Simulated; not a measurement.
**Redistribution: C2H3ClO + C2H7N → C2H5NO + C2H5Cl**

Species: C2H3ClO (acetyl chloride) `CC(=O)Cl`, singlet; C2H7N `CCN`, singlet; C2H5NO (acetamide) `CC(N)=O`, singlet; C2H5Cl (chloroethane) `CCCl`, singlet. The partners trade Cl for NH2; both sit on C, so the bond types are kept.

Shapes, held fixed at every level: PBE0-D4/def2-TZVP. Flexible molecules stand in one conformer, not always the lowest. Programs: an electronic-structure code. The zero-point and thermal change to 298 K, harmonic and unscaled (PBE0-D4/def2-TZVP), is +0.8 kJ/mol.

**What was measured.** Tabulated heats of formation (Active Thermochemical Tables, CRC Handbook of Chemistry and Physics): C2H3ClO -241.5 (ATcT); C2H7N -47.5 (CRC); C2H5NO -238.3 (CRC); C2H5Cl -111.2 (ATcT) kJ/mol, which give ΔH(298 K) = -60.6 kJ/mol.

```
                level                   kind  ΔH (kJ/mol)  computed − measured
          HF/def2-SVP           Hartree–Fock        -71.9                -11.3
  B3LYP-D4/def2-TZVPP          global hybrid        -57.1                 +3.5
  BHLYP-D4/def2-TZVPP          global hybrid        -65.5                 -4.9
r2SCAN0-D4/def2-TZVPP          global hybrid        -61.8                 -1.2
        CCSD/def2-SVP  coupled cluster or CI        -51.0                 +9.6
      CCSD/def2-TZVPP  coupled cluster or CI        -56.7                 +3.9
 CCSD(T)/CBS estimate  coupled cluster or CI        -55.6                 +5.0
```

Nearest: r2SCAN0-D4/def2-TZVPP (-1.2); farthest: HF/def2-SVP (-11.3). 6 of 7 levels lie within 10 kJ/mol. The CBS estimate extrapolates MP2 from def2-TZVPP and def2-QZVPP and adds CCSD(T) − MP2 in the triple-zeta set, cores frozen.

Time and hardware: 24 of the runs behind this (inputs of 7 to 10 atoms) took 1.1 to 66 s of wall time each (median 2.2 s), on 2 to 4 threads of Arm Neoverse V1 (where recorded). Of these: CCSD(T)/def2-SVP single point (4 runs), 1.1 to 1.8 s each; B3LYP-D4/def2-TZVPP single point (4 runs), 1.6 to 2.8 s each; r2SCAN0-D4/def2-TZVPP single point (4 runs), 1.7 to 3.7 s each; PBE0-D4/def2-TZVP vibrational analysis (4 runs), 40 to 66 s each. This isn't a like-for-like benchmark. Some hosts were shared, and the program was a development build.
